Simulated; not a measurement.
**Question.** K2S (anti-fluorite, Fm-3m) is relaxed with the unnamed program at the PBE level (PAW). What lattice parameters of the conventional cell result?

**Answer.** a = 7.462 Å.

**Question.** Is it a metal or does it have a gap at this level?

**Answer.** A gap of 2.32 eV, indirect.

Measured, for comparison: a (Å) 7.391 [temperature not stated; as given in Syrotyuk, Shved, Condensed Matter Physics (2015), arXiv:1510.06546] against 7.462. The calculation is for a static lattice.

Symmetry was held in the PBE relaxation.

Potentials: the later of the program's two PAW sets.
